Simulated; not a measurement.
# The cluster Li₂Br₂: a spread of methods and bases

Aim: run the cluster Li₂Br₂ under a spread of inputs, and see what each costs and gives.

Computed with an electronic-structure code, Gaussian basis. Level: the settings change from run to run.

## 1. The geometry

The geometry comes from an earlier relaxation with PBE0-D4 in a triple-zeta def2 set; it is a stationary point.

4 atoms, charge 0, spin multiplicity 1.

Atoms are counted from 1 here; the program's logs count them from 0.

Bond lengths: Li1–Br3 2.349 Å, Li1–Br4 2.348 Å, Li2–Br3 2.348 Å, Li2–Br4 2.349 Å. Angles: Br3–Li1–Br4 110.6°, Br3–Li2–Br4 110.6°, Li1–Br3–Li2 69.4°, Li1–Br4–Li2 69.4°.

## 2. RPBE/6-31G*

Options: charge +1, multiplicity 2, atoms shaken by 0.03 Å, D4 dispersion, relativity set to none.

Contents of in.yaml:

```yaml
crystal:
  periodic: [false, false, false]
  atoms:
    - {symbol: Li, position_ang: [1.205107, -0.496163, 0.283222]}
    - {symbol: Li, position_ang: [-1.157934, 0.446201, -0.280365]}
    - {symbol: Br, position_ang: [-0.797212, -1.283264, 1.185986]}
    - {symbol: Br, position_ang: [0.797950, 1.276837, -1.171468]}
basis:
  gaussian: {orbitals: "6-31G*"}
total_charge: 1
magnetization: {spin_polarized: true, initial_magnetization: 1}
hamiltonian: {xc: {name: RPBE}, dispersion: d4, pseudopotentials: {relativity: none}}
scf: {omitted_lower_state_checks: [starts]}
```

The run is started by

```sh
> dft run in.yaml --threads 2 --pin off --events-out ev --progress --plain --max-ram 4352MiB
```

Standard output:

```text
Functional definition: RPBE
  name "RPBE"
  cite "Hammer, Hansen & Nørskov, Phys. Rev. B 59, 7413 (1999) doi:10.1103/PhysRevB.59.7413"
  cite "Perdew, Burke & Ernzerhof, Phys. Rev. Lett. 77, 3865 (1996) doi:10.1103/PhysRevLett.77.3865"
  parameter kappa = 0.804
  parameter beta = 0.06672455060314922
  exchange = rpbe_x(kappa = kappa, mu = beta*pi^2/3)
  correlation = pbe_c(beta = beta)
these checks for a lower state are left out or cut short: starts
946 factors; their error is unknown
mean field evaluation 1: about -140471.5628 eV, gradient 1.9e1 eV
mean field evaluation 2: about -140471.5759 eV, gradient 2.5e1 eV
mean field evaluation 4: about -140471.8761 eV, gradient 1.3e1 eV
mean field evaluation 8: about -140474.0065 eV, gradient 1.8e-1 eV
mean field evaluation 16: about -140473.9820 eV, gradient 2.6e-3 eV
mean field -140473.98202340 eV, -5162.3236226751 hartree, gradient 1.2e-5 eV, S^2 0.751643; 0 other end points of the search recorded, 0 dependent functions left out
reference -140473.98208983 eV, -5162.3236251163 hartree; 38, 37 occupied and 62, 63 virtual orbitals, 946 factors
Total energy: -140474.18966159 eV, -5162.3312532379 hartree
Checks for a lower state left out: starts
```

It took 4.1 s on 2 threads of Arm Neoverse V1, shared host.

⟨S²⟩ 0.752.

## 3. BLYP/x2c-TZVPPall

Set apart from the defaults: unrestricted orbitals, a point charge of 0.50 e beside it, the search for lower states set to off.

Contents of in.yaml:

```yaml
crystal:
  periodic: [false, false, false]
  atoms:
    - {symbol: Li, position_ang: [1.212266, -0.490388, 0.280045]}
    - {symbol: Li, position_ang: [-1.212219, 0.490517, -0.279905]}
    - {symbol: Br, position_ang: [-0.797585, -1.287917, 1.196706]}
    - {symbol: Br, position_ang: [0.797538, 1.287788, -1.196847]}
basis:
  gaussian: {orbitals: x2c-TZVPPall, point_charges: [{charge: 0.50, position_ang: [3.843, -0.784, 0.575]}]}
magnetization: {spin_polarized: true, initial_magnetization: 0}
hamiltonian: {xc: {name: BLYP}}
scf: {lower_state_search: off}
output: {forces: true}
```

The command is unchanged.

Standard output, cut to the lines that bear on the results:

```text
Functional definition: BLYP
  name "BLYP"
  cite "Becke, Phys. Rev. A 38, 3098 (1988) doi:10.1103/PhysRevA.38.3098"
  cite "Lee, Yang & Parr, Phys. Rev. B 37, 785 (1988) doi:10.1103/PhysRevB.37.785"
[...]
1046 factors; their error is unknown
[...]
mean field -142259.66683287 eV, -5227.9463290426 hartree, gradient 5.7e-6 eV, S^2 0.000000; 0 other end points of the search recorded, 0 dependent functions left out
[...]
reference -142259.66714902 eV, -5227.9463406609 hartree; 38, 38 occupied and 96, 96 virtual orbitals, 1046 factors
Total energy: -142259.66714902 eV, -5227.9463406609 hartree
Relativity: scalar
Atom 0 at     1.212266    -0.490388     0.280045 Å, force    -0.777537     0.070487    -0.073704 eV/Å
Atom 1 at    -1.212219     0.490517    -0.279905 Å, force    -0.191944     0.022797     0.000168 eV/Å
Atom 2 at    -0.797585    -1.287917     1.196706 Å, force     0.167866    -0.138487     0.114991 eV/Å
Atom 3 at     0.797538     1.287788    -1.196847 Å, force     0.434365    -0.000134    -0.022574 eV/Å
Dipole moment:    -0.278748     0.084498    -0.063597 e Å
Checks for a lower state left out: stability, starts, cluster_reference, orbital_swaps, neighbouring_geometries, increment
```

Run time: 2.4 s. Hardware: 2 threads of Arm Neoverse V1, shared host.

Largest force 0.784 eV/Å, dipole 1.43 D, ⟨S²⟩ 0.000.

## 4. RPBE/aug-cc-pVDZ

This run has relativity set to none.

Contents of in.yaml:

```yaml
crystal:
  periodic: [false, false, false]
  atoms:
    - {symbol: Li, position_ang: [1.212266, -0.490388, 0.280045]}
    - {symbol: Li, position_ang: [-1.212219, 0.490517, -0.279905]}
    - {symbol: Br, position_ang: [-0.797585, -1.287917, 1.196706]}
    - {symbol: Br, position_ang: [0.797538, 1.287788, -1.196847]}
basis:
  gaussian: {orbitals: aug-cc-pVDZ}
hamiltonian: {xc: {name: RPBE}, pseudopotentials: {relativity: none}}
output: {forces: true}
```

The command is unchanged.

Standard output, cut to the lines that bear on the results:

```text
Functional definition: RPBE
  name "RPBE"
  cite "Hammer, Hansen & Nørskov, Phys. Rev. B 59, 7413 (1999) doi:10.1103/PhysRevB.59.7413"
  cite "Perdew, Burke & Ernzerhof, Phys. Rev. Lett. 77, 3865 (1996) doi:10.1103/PhysRevLett.77.3865"
[...]
1234 factors; their error is unknown
[...]
mean field -140498.24471236 eV, -5163.2152600486 hartree, gradient 6.1e-5 eV, S^2 0.000000; 0 other end points of the search recorded, 0 dependent functions left out
[...]
reference -140498.24479589 eV, -5163.2152631181 hartree; 38, 38 occupied and 80, 80 virtual orbitals, 1234 factors
Total energy: -140498.24479589 eV, -5163.2152631181 hartree
Atom 0 at     1.212266    -0.490388     0.280045 Å, force     0.209492    -0.085184     0.048665 eV/Å
Atom 1 at    -1.212219     0.490517    -0.279905 Å, force    -0.209709     0.085004    -0.048655 eV/Å
Atom 2 at    -0.797585    -1.287917     1.196706 Å, force    -0.181335    -0.293340     0.272641 eV/Å
Atom 3 at     0.797538     1.287788    -1.196847 Å, force     0.181552     0.293519    -0.272651 eV/Å
Dipole moment:     0.000061     0.000130     0.000131 e Å
```

Wall time 2.7 s (2 threads of Arm Neoverse V1, shared host).

Largest force 0.440 eV/Å, dipole 0.00 D.

## 5. BHLYP/def2-TZVPP

Options: multiplicity 3, atoms shaken by 0.15 Å, D3(BJ) dispersion.

Contents of in.yaml:

```yaml
crystal:
  periodic: [false, false, false]
  atoms:
    - {symbol: Li, position_ang: [1.257299, -0.530981, 0.187088]}
    - {symbol: Li, position_ang: [-1.281294, 0.563502, -0.450606]}
    - {symbol: Br, position_ang: [-0.835316, -1.108359, 1.278401]}
    - {symbol: Br, position_ang: [0.874848, 1.314536, -1.197784]}
basis:
  gaussian: {orbitals: def2-TZVPP}
magnetization: {spin_polarized: true, initial_magnetization: 2}
hamiltonian: {xc: {name: BHLYP}, dispersion: d3bj}
scf: {omitted_lower_state_checks: [starts]}
output: {forces: true}
```

The command is unchanged.

Standard output, cut to the lines that bear on the results:

```text
Functional definition: BHLYP
  name "BHLYP"
  cite "Becke, J. Chem. Phys. 98, 1372 (1993) doi:10.1063/1.464304"
  cite "Becke, Phys. Rev. A 38, 3098 (1988) doi:10.1103/PhysRevA.38.3098"
  cite "Lee, Yang & Parr, Phys. Rev. B 37, 785 (1988) doi:10.1103/PhysRevB.37.785"
[...]
940 factors; integrals over basis functions are off by at most 8.3e-4 eV
[...]
mean field -140501.97612815 eV, -5163.3523870497 hartree, gradient 1.1e-5 eV, S^2 2.010374; 0 other end points of the search recorded, 0 dependent functions left out
[...]
reference -140501.97626721 eV, -5163.3523921600 hartree; 39, 37 occupied and 95, 97 virtual orbitals, 940 factors
Total energy: -140502.22200180 eV, -5163.3614227394 hartree
Atom 0 at     1.257299    -0.530981     0.187088 Å, force     0.459165    -0.251085    -0.035058 eV/Å
Atom 1 at    -1.281294     0.563502    -0.450606 Å, force    -0.321507     0.194067    -0.310167 eV/Å
Atom 2 at    -0.835316    -1.108359     1.278401 Å, force     0.007954     0.064754     0.140336 eV/Å
Atom 3 at     0.874848     1.314536    -1.197784 Å, force    -0.145612    -0.007735     0.204889 eV/Å
Dipole moment:    -0.008267    -0.181461     0.242442 e Å
Checks for a lower state left out: starts
```

It took 17 s on 2 threads of Arm Neoverse V1, shared host.

Largest force 0.525 eV/Å, dipole 1.46 D, ⟨S²⟩ 2.010.

## 6. CAM-B3LYP/x2c-TZVPPall

Options: unrestricted orbitals, atoms shaken by 0.08 Å.

Contents of in.yaml:

```yaml
crystal:
  periodic: [false, false, false]
  atoms:
    - {symbol: Li, position_ang: [1.210598, -0.443420, 0.302332]}
    - {symbol: Li, position_ang: [-1.233755, 0.618056, -0.278402]}
    - {symbol: Br, position_ang: [-0.727090, -1.248597, 1.237487]}
    - {symbol: Br, position_ang: [0.782126, 1.246575, -1.104821]}
basis:
  gaussian: {orbitals: x2c-TZVPPall}
magnetization: {spin_polarized: true, initial_magnetization: 0}
hamiltonian: {xc: {name: CAM-B3LYP}}
output: {forces: true}
```

Same command.

Standard output, cut to the lines that bear on the results:

```text
Functional definition: CAM-B3LYP
  name "CAM-B3LYP"
  cite "Yanai, Tew & Handy, Chem. Phys. Lett. 393, 51 (2004) doi:10.1016/j.cplett.2004.06.011"
  cite "Iikura, Tsuneda, Yanai & Hirao, J. Chem. Phys. 115, 3540 (2001) doi:10.1063/1.1383587"
  cite "Becke, Phys. Rev. A 38, 3098 (1988) doi:10.1103/PhysRevA.38.3098"
  cite "Lee, Yang & Parr, Phys. Rev. B 37, 785 (1988) doi:10.1103/PhysRevB.37.785"
  cite "Vosko, Wilk & Nusair, Can. J. Phys. 58, 1200 (1980) doi:10.1139/p80-159"
[...]
  # Exact exchange under (alpha + beta erf(omega r))/r, Becke's under what is left of 1/r.
[...]
940 factors; integrals over basis functions are off by at most 9.3e-4 eV
280 factors; integrals over basis functions are off by at most 2.6e-5 eV
[...]
mean field -142263.74468914 eV, -5228.0961874964 hartree, gradient 4.4e-5 eV, S^2 0.000000; 0 other end points of the search recorded, 0 dependent functions left out
[...]
reference -142263.74480946 eV, -5228.0961919180 hartree; 38, 38 occupied and 96, 96 virtual orbitals, 940 factors
Total energy: -142263.74480946 eV, -5228.0961919180 hartree
Relativity: scalar
Atom 0 at     1.210598    -0.443420     0.302332 Å, force     0.086881    -0.282907     0.226120 eV/Å
Atom 1 at    -1.233755     0.618056    -0.278402 Å, force    -0.076332    -0.405531     0.349558 eV/Å
Atom 2 at    -0.727090    -1.248597     1.237487 Å, force    -0.253818     0.107218    -0.047994 eV/Å
Atom 3 at     0.782126     1.246575    -1.104821 Å, force     0.243270     0.581220    -0.527684 eV/Å
Dipole moment:    -0.053157     0.136219    -0.093176 e Å
```

Wall time 8.5 s (2 threads of Arm Neoverse V1, shared host).

Largest force 0.822 eV/Å, dipole 0.83 D, ⟨S²⟩ 0.000.

## 7. CCSDT/STO-3G

Set apart from the defaults: a point charge of 0.50 e beside it, correlated electrons set to all.

Contents of in.yaml:

```yaml
crystal:
  periodic: [false, false, false]
  atoms:
    - {symbol: Li, position_ang: [1.212266, -0.490388, 0.280045]}
    - {symbol: Li, position_ang: [-1.212219, 0.490517, -0.279905]}
    - {symbol: Br, position_ang: [-0.797585, -1.287917, 1.196706]}
    - {symbol: Br, position_ang: [0.797538, 1.287788, -1.196847]}
basis:
  gaussian: {orbitals: STO-3G, point_charges: [{charge: 0.50, position_ang: [3.832, -0.958, 0.239]}]}
hamiltonian: {xc: {name: HF}}
correlation: {method: ccsdt, electrons: all}
scf: {omitted_lower_state_checks: [starts]}
```

Launched as before.

Standard output, cut to the lines that bear on the results:

```text
Functional definition: HF
  name "HF"
  cite "Fock, Z. Phys. 61, 126 (1930) doi:10.1007/BF01340294"
  parent pbe
[...]
624 factors; integrals over basis functions are off by at most 1.0e-7 eV
[...]
mean field -138895.02673526 eV, -5104.2980860905 hartree, gradient 3.0e-6 eV, S^2 0.000000; 0 other end points of the search recorded, 0 dependent functions left out
reference -138895.02673526 eV, -5104.2980860905 hartree; 38, 38 occupied and 8, 8 virtual orbitals, 624 factors
second order -0.84926778 eV of doubles, -0.00000000 eV of singles
cycle   1  -0.93885718 eV  change   -9.0e-2 eV  update   7.0e-2
[...]
cycle  11  -1.11022801 eV  change    1.7e-6 eV  update   4.3e-6
Total energy: -138896.13696327 eV, -5104.3388862172 hartree
Checks for a lower state left out: starts
```

Run time: 18 s. Hardware: 2 threads of Arm Neoverse V1, shared host.

T1 0.007.

(Part 1 of 2 ends here.)
